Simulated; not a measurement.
With r²SCAN in a plane-wave PAW code, Cu in the fcc (Cu type) structure (Fm-3m) relaxes to a = 3.579 Å. Cu has 12 nearest neighbours from 2.53 Å (cuboctahedral).

Electronic character: metallic (no gap).

The bulk modulus is 163 GPa. The relaxed-ion elastic constants in GPa are C11 = 202, C12 = 144, C44 = 91.4. The elastic constants imply a Debye temperature near 371 K.

Measured, for comparison: a (Å) 3.595 [static lattice; 0 K; as given in Gábor I. Csonka, John P. Perdew, Adrienn Ruzsinszky et al., Physical Review B (2009), arXiv:0903.4037] against 3.579; B₀ (GPa) 144 [static lattice; 0 K; as given in Daniel Mejia-Rodriguez, S. B. Trickey, Physical review. B. (2018), arXiv:1807.09216] against 163; C11 (GPa) 176 [0 K or low temperature; 0 K; as given in Cristiano Malica, Andrea Dal Corso, Journal of Physics Condensed Matter (2021), arXiv:2109.00459] against 202. The calculation is for a static lattice.

The r²SCAN relaxation kept the symmetry of its start. The run is not spin-polarised. As this level gives no gap, shear constants depend on the k-mesh and smearing (Fermi–Dirac, 0.1 eV here).

Potentials: the earlier of the program's two PAW sets. The files were generated under PBE; for other functionals the program regenerates the frozen cores, and for LDA and PBEsol the local potential too.
